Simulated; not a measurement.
# C3H7N: single points with varied inputs, part 2 of 2

Gaussian basis; the settings change from run to run.

**6. B2PLYP/aug-cc-pVDZ**

This run has charge -1, multiplicity 2, atoms shaken by 0.08 Å.

in.yaml

```yaml
crystal:
  periodic: [false, false, false]
  atoms:
    - {symbol: C, position_ang: [-0.559916, 0.722383, -0.610480]}
    - {symbol: C, position_ang: [-0.249146, -0.392764, -0.041457]}
    - {symbol: C, position_ang: [1.098036, -0.476896, 0.860622]}
    - {symbol: N, position_ang: [-0.591879, -1.384879, -0.620719]}
    - {symbol: H, position_ang: [-1.227138, 0.982658, -1.341665]}
    - {symbol: H, position_ang: [-0.903003, 1.539184, 0.315085]}
    - {symbol: H, position_ang: [0.210731, 1.469557, -0.864874]}
    - {symbol: H, position_ang: [1.122122, -1.534801, 1.193087]}
    - {symbol: H, position_ang: [0.509198, -0.030035, 1.818140]}
    - {symbol: H, position_ang: [1.728748, -0.000477, 0.693967]}
    - {symbol: H, position_ang: [-1.344400, -1.279773, -1.301282]}
basis:
  gaussian: {orbitals: aug-cc-pVDZ}
total_charge: -1
magnetization: {spin_polarized: true, initial_magnetization: 1}
hamiltonian: {xc: {name: B2PLYP}}
```

Started as:

```bash
dft run in.yaml --threads 2 --pin off --events-out ev --progress --plain --max-ram 4352MiB
```

Output, cut to the lines that bear on the results:

```text
Functional definition: B2PLYP
  name "B2PLYP"
  cite "Grimme, J. Chem. Phys. 124, 034108 (2006) doi:10.1063/1.2148954"
  cite "Becke, Phys. Rev. A 38, 3098 (1988) doi:10.1103/PhysRevA.38.3098"
  cite "Lee, Yang & Parr, Phys. Rev. B 37, 785 (1988) doi:10.1103/PhysRevB.37.785"
[...]
1531 factors; integrals over basis functions are off by at most 5.6e-4 eV
[...]
mean field -4698.10113128 eV, -172.6520320873 hartree, gradient 3.3e-6 eV, S^2 0.750136; 9 other end points of the search recorded, 0 dependent functions left out
4 core orbitals not correlated: weight in the atoms' cores, before any rotation towards them, 1.000 or more for the frozen orbitals, at most 0.000 for the correlated occupied ones
reference -4698.10125617 eV, -172.6520366769 hartree; 13, 12 occupied and 138, 139 virtual orbitals, 1531 factors
second order -20.89939241 eV of doubles, -0.00000000 eV of singles
Total energy: -4703.74409212 eV, -172.8594070732 hartree
```

It took 63 s on 2 threads of Intel Xeon at 2.50GHz, shared host; peak memory 0.62 GiB.

⟨S²⟩ 0.750.

**7. B2PLYP/def2-TZVPP**

This run has a point charge of 2.00 e beside it.

in.yaml

```yaml
crystal:
  periodic: [false, false, false]
  atoms:
    - {symbol: C, position_ang: [-0.552654, 0.959221, -0.569684]}
    - {symbol: C, position_ang: [-0.111631, -0.405480, -0.124563]}
    - {symbol: C, position_ang: [0.926386, -0.436750, 0.954260]}
    - {symbol: N, position_ang: [-0.548677, -1.501214, -0.589155]}
    - {symbol: H, position_ang: [-1.313653, 0.901384, -1.349006]}
    - {symbol: H, position_ang: [-0.955928, 1.525390, 0.275240]}
    - {symbol: H, position_ang: [0.299155, 1.530154, -0.951282]}
    - {symbol: H, position_ang: [1.182215, -1.465939, 1.198673]}
    - {symbol: H, position_ang: [0.560658, 0.069942, 1.852668]}
    - {symbol: H, position_ang: [1.827359, 0.096814, 0.636430]}
    - {symbol: H, position_ang: [-1.247833, -1.330621, -1.312983]}
basis:
  gaussian: {orbitals: def2-TZVPP, point_charges: [{charge: 2.00, position_ang: [5.878, -0.629, 0.165]}]}
hamiltonian: {xc: {name: B2PLYP}}
```

Same command.

Output, cut to the lines that bear on the results:

```text
Functional definition: B2PLYP
  name "B2PLYP"
  cite "Grimme, J. Chem. Phys. 124, 034108 (2006) doi:10.1063/1.2148954"
  cite "Becke, Phys. Rev. A 38, 3098 (1988) doi:10.1103/PhysRevA.38.3098"
  cite "Lee, Yang & Parr, Phys. Rev. B 37, 785 (1988) doi:10.1103/PhysRevB.37.785"
[...]
1301 factors; integrals over basis functions are off by at most 1.2e-3 eV
[...]
mean field -4706.36254073 eV, -172.9556332846 hartree, gradient 8.7e-6 eV, S^2 0.000000; 0 other end points of the search recorded, 0 dependent functions left out
4 core orbitals not correlated: weight in the atoms' cores, before any rotation towards them, 1.000 or more for the frozen orbitals, at most 0.000 for the correlated occupied ones
reference -4706.36269565 eV, -172.9556389778 hartree; 12, 12 occupied and 206, 206 virtual orbitals, 1301 factors
second order -23.69671586 eV of doubles, -0.00000000 eV of singles
Total energy: -4712.76080893 eV, -173.1907653041 hartree
```

Wall time 13 s (2 threads of Intel Xeon at 2.50GHz, shared host); peak memory 0.49 GiB.

**8. B3LYP5/aug-pcseg-2**

Set apart from the defaults: relativity set to scalar, the search for lower states set to light.

Edit in.yaml of step 7 so:

```diff
@@ -15,3 +15,4 @@
 basis:
-  gaussian: {orbitals: def2-TZVPP, point_charges: [{charge: 2.00, position_ang: [5.878, -0.629, 0.165]}]}
-hamiltonian: {xc: {name: B2PLYP}}
+  gaussian: {orbitals: aug-pcseg-2}
+hamiltonian: {xc: {name: B3LYP5}, pseudopotentials: {relativity: scalar}}
+scf: {lower_state_search: light}
```

Same command.

Output, cut to the lines that bear on the results:

```text
Functional definition: B3LYP5
  name "B3LYP5"
  cite "Stephens, Devlin, Chabalowski & Frisch, J. Phys. Chem. 98, 11623 (1994) doi:10.1021/j100096a001"
  cite "Becke, Phys. Rev. A 38, 3098 (1988) doi:10.1103/PhysRevA.38.3098"
  cite "Lee, Yang & Parr, Phys. Rev. B 37, 785 (1988) doi:10.1103/PhysRevB.37.785"
  cite "Vosko, Wilk & Nusair, Can. J. Phys. 58, 1200 (1980) doi:10.1139/p80-159"
[...]
1223 factors; their error is unknown
[...]
mean field -4715.92876633 eV, -173.3071855912 hartree, gradient 4.5e-5 eV, S^2 0.000000; 0 other end points of the search recorded, 0 dependent functions left out
reference -4715.92906258 eV, -173.3071964784 hartree; 16, 16 occupied and 329, 329 virtual orbitals, 1223 factors
Total energy: -4715.92906258 eV, -173.3071964784 hartree
Relativity: scalar
```

Wall time 15 s (2 threads of Intel Xeon at 2.50GHz, shared host); peak memory 0.7 GiB.

**9. r2SCANh/aug-cc-pVTZ**

Set apart from the defaults: D3(BJ) with three-body dispersion, relativity set to scalar.

Edit in.yaml of step 8 so:

```diff
@@ -15,4 +15,4 @@
 basis:
-  gaussian: {orbitals: aug-pcseg-2}
-hamiltonian: {xc: {name: B3LYP5}, pseudopotentials: {relativity: scalar}}
-scf: {lower_state_search: light}
+  gaussian: {orbitals: aug-cc-pVTZ}
+hamiltonian: {xc: {name: r2SCANh}, dispersion: d3bjatm, pseudopotentials: {relativity: scalar}}
+output: {forces: true}
```

Launched as before.

Output, cut to the lines that bear on the results:

```text
Functional definition: r2SCANh
  name "r2SCANh"
  cite "Bursch, Neugebauer, Ehlert & Grimme, J. Chem. Phys. 156, 134105 (2022) doi:10.1063/5.0086040"
  cite "Furness, Kaplan, Ning, Perdew & Sun, J. Phys. Chem. Lett. 11, 8208 (2020) doi:10.1021/acs.jpclett.0c02405"
  cite "Furness, Kaplan, Ning, Perdew & Sun, J. Phys. Chem. Lett. 11, 9248 (2020) doi:10.1021/acs.jpclett.0c03077"
  parent r2scan
[...]
1244 factors; their error is unknown
[...]
mean field -4715.59268421 eV, -173.2948348012 hartree, gradient 6.1e-5 eV, S^2 0.000000; 0 other end points of the search recorded, 0 dependent functions left out
[...]
reference -4715.59270191 eV, -173.2948354518 hartree; 16, 16 occupied and 329, 329 virtual orbitals, 1244 factors
Total energy: -4715.64567139 eV, -173.2967820441 hartree
Relativity: scalar
Atom 0 at    -0.552654     0.959221    -0.569684 Å, force    -0.037713     0.103698    -0.036963 eV/Å
Atom 1 at    -0.111631    -0.405480    -0.124563 Å, force     0.013170     0.067875     0.016273 eV/Å
Atom 2 at     0.926386    -0.436750     0.954260 Å, force     0.070861    -0.022317     0.072994 eV/Å
Atom 3 at    -0.548677    -1.501214    -0.589155 Å, force    -0.080240    -0.090006    -0.085161 eV/Å
Atom 4 at    -1.313653     0.901384    -1.349006 Å, force     0.068614     0.001419     0.069706 eV/Å
Atom 5 at    -0.955928     1.525390     0.275240 Å, force     0.043204    -0.043900    -0.064565 eV/Å
Atom 6 at     0.299155     1.530154    -0.951282 Å, force    -0.064650    -0.044509     0.042403 eV/Å
Atom 7 at     1.182215    -1.465939     1.198673 Å, force    -0.021112     0.095948    -0.019450 eV/Å
Atom 8 at     0.560658     0.069942     1.852668 Å, force     0.030229    -0.032325    -0.082105 eV/Å
Atom 9 at     1.827359     0.096814     0.636430 Å, force    -0.081888    -0.035101     0.025243 eV/Å
Atom 10 at    -1.247833    -1.330621    -1.312983 Å, force     0.059525    -0.000782     0.061625 eV/Å
Dipole moment:     0.000545     0.522269     0.005906 e Å
```

It took 31 s on 2 threads of Intel Xeon at 2.50GHz, shared host; peak memory 1.2 GiB.

Largest force 0.148 eV/Å, dipole 2.51 D.

**10. BLYP/def2-mTZVP**

Edit in.yaml of step 9 so:

```diff
@@ -15,4 +15,4 @@
 basis:
-  gaussian: {orbitals: aug-cc-pVTZ}
-hamiltonian: {xc: {name: r2SCANh}, dispersion: d3bjatm, pseudopotentials: {relativity: scalar}}
+  gaussian: {orbitals: def2-mTZVP}
+hamiltonian: {xc: {name: BLYP}}
 output: {forces: true}
```

Same command.

Output, cut to the lines that bear on the results:

```text
Functional definition: BLYP
  name "BLYP"
  cite "Becke, Phys. Rev. A 38, 3098 (1988) doi:10.1103/PhysRevA.38.3098"
  cite "Lee, Yang & Parr, Phys. Rev. B 37, 785 (1988) doi:10.1103/PhysRevB.37.785"
[...]
998 factors; their error is unknown
[...]
mean field -4714.07430557 eV, -173.2390354155 hartree, gradient 5.7e-5 eV, S^2 0.000000; 0 other end points of the search recorded, 0 dependent functions left out
[...]
reference -4714.07466826 eV, -173.2390487440 hartree; 16, 16 occupied and 81, 81 virtual orbitals, 998 factors
Total energy: -4714.07466826 eV, -173.2390487440 hartree
Atom 0 at    -0.552654     0.959221    -0.569684 Å, force    -0.054935     0.264525    -0.054149 eV/Å
Atom 1 at    -0.111631    -0.405480    -0.124563 Å, force     0.194400     0.496421     0.209022 eV/Å
Atom 2 at     0.926386    -0.436750     0.954260 Å, force     0.169739    -0.016978     0.176261 eV/Å
Atom 3 at    -0.548677    -1.501214    -0.589155 Å, force    -0.056668    -1.109777    -0.071766 eV/Å
Atom 4 at    -1.313653     0.901384    -1.349006 Å, force    -0.144630     0.039201    -0.148078 eV/Å
Atom 5 at    -0.955928     1.525390     0.275240 Å, force    -0.095491     0.155997     0.125809 eV/Å
Atom 6 at     0.299155     1.530154    -0.951282 Å, force     0.128319     0.156900    -0.091055 eV/Å
Atom 7 at     1.182215    -1.465939     1.198673 Å, force     0.074471    -0.162879     0.074429 eV/Å
Atom 8 at     0.560658     0.069942     1.852668 Å, force    -0.024478     0.081303     0.205557 eV/Å
Atom 9 at     1.827359     0.096814     0.636430 Å, force     0.204993     0.085602    -0.015601 eV/Å
Atom 10 at    -1.247833    -1.330621    -1.312983 Å, force    -0.395721     0.009685    -0.410430 eV/Å
Dipole moment:    -0.018162     0.506206    -0.013701 e Å
```

Run time: 3 s. Hardware: 2 threads of Intel Xeon at 2.50GHz, shared host.

Largest force 1.114 eV/Å, dipole 2.43 D.

**11. The runs in one table**

| level | charge | multiplicity | geometry | functions | energy (eV) | time |
| --- | --- | --- | --- | --- | --- | --- |
| CAM-B3LYP/def2-TZVP | 0 | 1 | shaken | 166 | -4705.677 | 31 s |
| r2SCAN0/cc-pVDZ | 0 | 3 | relaxed | 91 | -4707.190 | 15 s |
| PBEsol/cc-pVTZ | 0 | 1 | relaxed | 218 | -4690.519 | 6.5 s |
| PBE0-DH/aug-cc-pVTZ | 0 | 1 | relaxed | 345 | -4711.235 | 1.7 min |
| B2PLYP/aug-cc-pVDZ | -1 | 2 | shaken | 155 | -4703.744 | 63 s |
| B2PLYP/def2-TZVPP | 0 | 1 | relaxed, point charge | 222 | -4712.761 | 13 s |
| B3LYP5/aug-pcseg-2 | 0 | 1 | relaxed | 345 | -4715.929 | 15 s |
| r2SCANh/aug-cc-pVTZ | 0 | 1 | relaxed | 345 | -4715.646 | 31 s |
| BLYP/def2-mTZVP | 0 | 1 | relaxed | 97 | -4714.075 | 3 s |

**12. What came out**

This closing draws on all 2 parts.

| quantity | value |
| --- | --- |
| runs | 9 |
| quickest | BLYP/def2-mTZVP, 3 s |
| slowest | PBE0-DH/aug-cc-pVTZ, 1.7 min |
| spread of total energies, same state and geometry | 25.4 eV |
| dipole, same state and geometry | 2.34 to 2.51 D |

What this shows: PBE0-DH/aug-cc-pVTZ took 33 times as long as BLYP/def2-mTZVP. The jobs differ in tasks and options as well as level. The totals spread over 25 eV; they can't be compared across methods or bases. At the PBE0-D4/def2-TZVP geometry and in the same state, runs without warnings or point charges leave forces up to 1.11 eV/Å (BLYP/def2-mTZVP), against 32.7 eV/Å where the atoms were moved. At that geometry and state the dipole changes by 8 % between the lowest and highest value.
